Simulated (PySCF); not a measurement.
**HF: electronic structure in real space**

For HF, the scripts below analyse its density (charges, bond critical points, surface potential), see where an electron leaves and enters and measure its response to a uniform field.

The runs use PySCF 2.14.0; levels as typed in each script, gas phase, geometry from GFN2-xTB.

**The experiment to reproduce.**

From Liu, Meijer, Perez-Rios, Phys. Chem. Chem. Phys. 22 (2020) 24191, for the gas of FH: dipole moment 1.82653 D.

The runs below are set against these values where they give the same quantity.

## Step 1: The system as given

SMILES `F`, 2 atoms, charge 0, spin multiplicity 1.

Bond lengths: F1–H2 0.932 Å.

Coordinates:

```mol
FH
  3D, bonds by distance, orders not assigned

  2  1  0  0  0  0  0  0  0  0999 V2000
    0.0932    0.0000    0.0000 F   0  0
   -0.8392    0.0000    0.0000 H   0  0
  1  2  8  0
M  END
```

## Step 2: Density, bond paths and surface potential (wB97X/def2-svpd)

input.py

```python
import numpy as np
from pyscf import gto, scf, dft
from pyscf.scf import atom_ks, atom_hf
from scipy.linalg import block_diag

def solve(mol, dm0=None, hcore=None):
    mf = (dft.UKS if mol.spin else dft.RKS)(mol, xc='wb97x')
    mf.grids.level = 3
    mf = mf.density_fit(auxbasis='def2-universal-jkfit')
    mf.conv_tol, mf.max_cycle = 1e-8, 80
    if hcore is not None:
        mf.get_hcore = lambda *args: hcore
    mf.kernel(dm0)
    if not mf.converged:
        mf = mf.newton().run(mf.mo_coeff, mf.mo_occ, max_cycle=30)
    assert mf.converged, 'SCF not converged'
    return mf

mol = gto.M(atom='''
F      0.09324     0.00000     0.00000
H     -0.83919     0.00000     0.00000
''', basis='def2-svpd', charge=0, spin=0, verbose=4)
mf = solve(mol)
mf.analyze()
# spherically averaged free atoms, for the promolecule
atm = atom_ks.get_atm_nrks(mol, xc='wb97x')
pro = block_diag(*[(atm[a[0]][2] * atm[a[0]][3]) @ atm[a[0]][2].T for a in mol._atom])
np.savez('result.npz', e=mf.e_tot, c=mf.mo_coeff, occ=mf.mo_occ, eps=mf.mo_energy, pro=pro, dip=mf.dip_moment(verbose=0), s2=mf.spin_square()[0])
```

The run is started by

```sh
$ OMP_NUM_THREADS=1 python input.py
```

The program printed:

```text
[ENV] PYSCF_TMPDIR <dir>
[ENV] PYSCF_MAX_MEMORY 1375
[INPUT] verbose = 4
[INPUT] num. atoms = 2
[INPUT] num. electrons = 10
[INPUT] charge = 0
[INPUT] spin (= nelec alpha-beta = 2S) = 0
[INPUT] symmetry False subgroup None
[INPUT] Mole.unit = angstrom
[INPUT] Symbol           X                Y                Z      unit          X                Y                Z       unit  Magmom
[INPUT]  1 F      0.093240000000   0.000000000000   0.000000000000 AA    0.176198063854   0.000000000000   0.000000000000 Bohr   0.0
[INPUT]  2 H     -0.839190000000   0.000000000000   0.000000000000 AA   -1.585839266474   0.000000000000   0.000000000000 Bohr   0.0

nuclear repulsion = 5.10772379511599
number of shells = 13
number of NR pGTOs = 43
number of NR cGTOs = 31
basis = def2-svpd
ecp = {}

******** <class 'pyscf.df.df_jk.DFRKS'> ********
method = DFRKS
initial guess = minao
damping factor = 0
level_shift factor = 0
DIIS = <class 'pyscf.scf.diis.CDIIS'>
diis_start_cycle = 1
diis_space = 8
diis_damp = 0
SCF conv_tol = 1e-08
SCF conv_tol_grad = None
SCF max_cycles = 80
direct_scf = False
XC library pyscf.dft.libxc version 7.0.0
    S. Lehtola, C. Steigemann, M. J.T. Oliveira, and M. A.L. Marques.,  SoftwareX 7, 1–5 (2018)
XC functionals = wb97x
    J.-D. Chai and M. Head-Gordon.,  J. Chem. Phys. 128, 084106 (2008)
radial grids:
    Treutler-Ahlrichs [JCP 102, 346 (1995); DOI:10.1063/1.469408] (M4) radial grids

becke partition: Becke, JCP 88, 2547 (1988); DOI:10.1063/1.454033
pruning grids: <function nwchem_prune at 0x7c625cd89ee0>
grids dens level: 3
symmetrized grids: False
atomic radii adjust function: <function treutler_atomic_radii_adjust at 0x7c625cd8a3e0>
small_rho_cutoff = 0
Set gradient conv threshold to 0.0001
Initial guess from minao.
tot grids = 24072
******** <class 'pyscf.df.df.DF'> ********
auxbasis = def2-universal-jkfit
******** <class 'pyscf.df.df.DF'> ********
auxbasis = auxmol.basis = def2-universal-jkfit
init E= -100.200977824719
  HOMO = -0.5762884859499  LUMO = 0.0543121695496787  gap/eV = 17.15952
cycle= 1 E= -100.318567964305  delta_E= -0.118  |g|= 0.427  |ddm|= 0.951
  HOMO = -0.437071190994567  LUMO = 0.0948912921352081  gap/eV = 14.47544
cycle= 2 E= -100.324189320421  delta_E= -0.00562  |g|= 0.431  |ddm|= 0.46
  HOMO = -0.539443440127489  LUMO = 0.0904011608703295  gap/eV = 17.13894
cycle= 3 E= -100.351555888973  delta_E= -0.0274  |g|= 0.0267  |ddm|= 0.21
  HOMO = -0.53303236404456  LUMO = 0.0958529291847299  gap/eV = 17.11284
cycle= 4 E= -100.351653650967  delta_E= -9.78e-05  |g|= 0.00332  |ddm|= 0.0154
  HOMO = -0.533625276244825  LUMO = 0.0963917832995946  gap/eV = 17.14364
cycle= 5 E= -100.351656697096  delta_E= -3.05e-06  |g|= 0.000364  |ddm|= 0.00481
  HOMO = -0.533645158279309  LUMO = 0.0963830304757147  gap/eV = 17.14394
cycle= 6 E= -100.351656748853  delta_E= -5.18e-08  |g|= 3.17e-05  |ddm|= 0.00103
  HOMO = -0.533643549222273  LUMO = 0.0963810068801019  gap/eV = 17.14384
cycle= 7 E= -100.351656749452  delta_E= -5.99e-10  |g|= 4.31e-06  |ddm|= 0.000118
  HOMO = -0.533644125797497  LUMO = 0.0963807199596731  gap/eV = 17.14385
Extra cycle  E= -100.351656749461  delta_E= -9.63e-12  |g|= 1.34e-06  |ddm|= 8.07e-06
converged SCF energy = -100.351656749461
**** SCF Summaries ****
Total Energy =                        -100.351656749461156
Nuclear Repulsion Energy =               5.107723795115988
One-electron Energy =                 -150.105610975589627
Two-electron Energy =                   44.646230431012484
Two-electron Coulomb Energy =           55.418648546466834
DFT Exchange-Correlation Energy =      -10.772418115454347
HOMO-LUMO gap [eV] =                    17.143849280089313
**** MO energy ****
MO #1   energy= -24.7571769113257  occ= 2
MO #2   energy= -1.30808203058906  occ= 2
MO #3   energy= -0.66670981482548  occ= 2
MO #4   energy= -0.533644125797504 occ= 2
MO #5   energy= -0.533644125797497 occ= 2
MO #6   energy= 0.0963807199596731 occ= 0
MO #7   energy= 0.233120186608515  occ= 0
MO #8   energy= 0.243030227356377  occ= 0
MO #9   energy= 0.243030227356381  occ= 0
MO #10  energy= 0.31681793491184   occ= 0
MO #11  energy= 0.334956087762115  occ= 0
MO #12  energy= 0.33495608776212   occ= 0
MO #13  energy= 0.425849114034765  occ= 0
MO #14  energy= 0.669441050734376  occ= 0
MO #15  energy= 0.669441379695171  occ= 0
MO #16  energy= 0.735117940826404  occ= 0
MO #17  energy= 0.825523466678839  occ= 0
MO #18  energy= 0.825523466678847  occ= 0
MO #19  energy= 1.14174294393576   occ= 0
MO #20  energy= 1.44602388024702   occ= 0
MO #21  energy= 1.44602388024702   occ= 0
MO #22  energy= 1.62428485753973   occ= 0
MO #23  energy= 1.94314306738787   occ= 0
MO #24  energy= 1.94314306738788   occ= 0
MO #25  energy= 2.0717640781292    occ= 0
MO #26  energy= 2.43386512331804   occ= 0
MO #27  energy= 3.4114749310264    occ= 0
MO #28  energy= 3.41147547475758   occ= 0
MO #29  energy= 3.57539063401436   occ= 0
MO #30  energy= 3.57539063401436   occ= 0
MO #31  energy= 4.47248705519139   occ= 0
 ** Mulliken pop on meta-lowdin orthogonal AOs  **
 ** Mulliken pop  **
pop of  0 F 1s            1.99998
pop of  0 F 2s            1.82976
pop of  0 F 3s            0.00474
pop of  0 F 4s            0.00127
pop of  0 F 2px           1.59025
pop of  0 F 2py           1.99318
pop of  0 F 2pz           1.99318
pop of  0 F 3px           0.00390
pop of  0 F 3py           0.00107
pop of  0 F 3pz           0.00107
pop of  0 F 4px           0.00066
pop of  0 F 4py           0.00028
pop of  0 F 4pz           0.00028
pop of  0 F 3dxy          0.00158
pop of  0 F 3dyz          0.00000
pop of  0 F 3dz^2         0.00115
pop of  0 F 3dxz          0.00158
pop of  0 F 3dx2-y2       0.00345
pop of  0 F 4dxy          0.00072
pop of  0 F 4dyz          0.00000
pop of  0 F 4dz^2         0.00008
pop of  0 F 4dxz          0.00072
pop of  0 F 4dx2-y2       0.00023
pop of  1 H 1s            0.54098
pop of  1 H 2s            0.02150
pop of  1 H 2px           0.00149
pop of  1 H 2py           0.00313
pop of  1 H 2pz           0.00313
pop of  1 H 3px           0.00056
pop of  1 H 3py           0.00003
pop of  1 H 3pz           0.00003
 ** Mulliken atomic charges  **
charge of    0F =     -0.42913
charge of    1H =      0.42913
Dipole moment(X, Y, Z, Debye): -1.86622, -0.00000,  0.00000
Spherically averaged atomic KS for {'H', 'F'}

******** <class 'pyscf.scf.atom_ks.AtomSphAverageRKS'> ********
method = AtomSphAverageRKS
initial guess = vsap
damping factor = 0
level_shift factor = 0
diis_start_cycle = 1
diis_space = 12
SCF conv_tol = 1e-09
SCF conv_tol_grad = None
SCF max_cycles = 50
direct_scf = True
direct_scf_tol = 1e-13
XC library pyscf.dft.libxc version 7.0.0
    S. Lehtola, C. Steigemann, M. J.T. Oliveira, and M. A.L. Marques.,  SoftwareX 7, 1–5 (2018)
XC functionals = wb97x
    J.-D. Chai and M. Head-Gordon.,  J. Chem. Phys. 128, 084106 (2008)
radial grids:
    Treutler-Ahlrichs [JCP 102, 346 (1995); DOI:10.1063/1.469408] (M4) radial grids

becke partition: Becke, JCP 88, 2547 (1988); DOI:10.1063/1.454033
pruning grids: <function nwchem_prune at 0x7c625cd89ee0>
grids dens level: 3
symmetrized grids: False
atomic radii adjust function: <function treutler_atomic_radii_adjust at 0x7c625cd8a3e0>
User specified grid scheme (100, 434)
small_rho_cutoff = 0
Set gradient conv threshold to 3.16228e-05
tot grids = 25232
init E= -94.3363026348114
cycle= 1 E= -94.3394888110922  delta_E= -0.00319  |g|=    0  |ddm|= 0.171
cycle= 2 E= -94.340497485358  delta_E= -0.00101  |g|=    0  |ddm|= 0.113
cycle= 3 E= -94.341902787904  delta_E= -0.00141  |g|=    0  |ddm|= 0.0561
cycle= 4 E= -94.3419180333128  delta_E= -1.52e-05  |g|=    0  |ddm|= 0.0139
cycle= 5 E= -94.3419390131521  delta_E= -2.1e-05  |g|=    0  |ddm|= 0.00687
cycle= 6 E= -94.341939232003  delta_E= -2.19e-07  |g|=    0  |ddm|= 0.00167
cycle= 7 E= -94.3419395346233  delta_E= -3.03e-07  |g|=    0  |ddm|= 0.000824
cycle= 8 E= -94.3419395376877  delta_E= -3.06e-09  |g|=    0  |ddm|= 0.000197
cycle= 9 E= -94.3419395419941  delta_E= -4.31e-09  |g|=    0  |ddm|= 7.57e-05
cycle= 10 E= -94.3419395419627  delta_E= 3.13e-11  |g|=    0  |ddm|= 2.04e-05
Extra cycle  E= -94.341939541996  delta_E= -3.32e-11  |g|=    0  |ddm|= 2.05e-05
Atomic HF for atom  F  converged. SCF energy = -94.341939541996

******** <class 'pyscf.scf.atom_ks.AtomSphAverageRKS'> ********
method = AtomSphAverageRKS
initial guess = vsap
damping factor = 0
level_shift factor = 0
diis_start_cycle = 1
diis_space = 12
SCF conv_tol = 1e-09
SCF conv_tol_grad = None
SCF max_cycles = 50
direct_scf = True
direct_scf_tol = 1e-13
XC library pyscf.dft.libxc version 7.0.0
    S. Lehtola, C. Steigemann, M. J.T. Oliveira, and M. A.L. Marques.,  SoftwareX 7, 1–5 (2018)
XC functionals = wb97x
    J.-D. Chai and M. Head-Gordon.,  J. Chem. Phys. 128, 084106 (2008)
radial grids:
    Treutler-Ahlrichs [JCP 102, 346 (1995); DOI:10.1063/1.469408] (M4) radial grids

becke partition: Becke, JCP 88, 2547 (1988); DOI:10.1063/1.454033
pruning grids: <function nwchem_prune at 0x7c625cd89ee0>
grids dens level: 3
symmetrized grids: False
atomic radii adjust function: <function treutler_atomic_radii_adjust at 0x7c625cd8a3e0>
User specified grid scheme (100, 434)
small_rho_cutoff = 0
Set gradient conv threshold to 3.16228e-05
tot grids = 26240
init E= 4.7239012839221
cycle= 1 E= 4.71797973607577  delta_E= -0.00592  |g|=    0  |ddm|= 0.169
cycle= 2 E= 4.71796244911935  delta_E= -1.73e-05  |g|=    0  |ddm|= 0.00891
cycle= 3 E= 4.71796238327547  delta_E= -6.58e-08  |g|=    0  |ddm|= 0.000549
cycle= 4 E= 4.71796238302074  delta_E= -2.55e-10  |g|=    0  |ddm|= 3.42e-05
Extra cycle  E= 4.71796238301975  delta_E= -9.86e-13  |g|=    0  |ddm|= 2.13e-06
Atomic HF for atom  H  converged. SCF energy = 4.71796238301975
```

Run time: 1.1 s. Hardware: 1 thread of Intel Xeon 6975P-C (Granite Rapids), shared host; peak memory 0.17 GiB.

The free atoms at the end serve only for the promolecule density; their printed energies are not used.

## Step 3: Analysis of result.npz

Deformation density: the molecule less spherical free atoms.

F1–H2: +0.75 e/Å³ at the bond critical point (bond length 0.93 Å). In all, 0.4 electrons are displaced relative to the promolecule.

Topology of the density (QTAIM).

2 nuclei, 1 bond, 0 ring and 0 cage critical points: 2 − 1 + 0 − 0 = 1, as the Poincaré–Hopf relation requires.

```json
{"bond": "F1–H2", "length (Å)": "0.932", "ρ (a.u.)": "0.350", "∇²ρ (a.u.)": "−3.27", "ε": "0.00", "H (a.u.)": "−0.894"}
```

Shared-shell (covalent): ρ = 0.350, ∇²ρ = −3.27, H = −0.894 a.u.

On the 0.001 a.u. surface of the density.

Highest: 2.99 V, 1.1 Å from H2. Further maxima include −0.89 V, 1.6 Å from F1. Lowest: −0.94 V, 1.6 Å from F1, and at symmetry-equivalent points.

About 22 Å³; the dipole moment is 1.9 D.

(Part 1 of 3 ends here.)
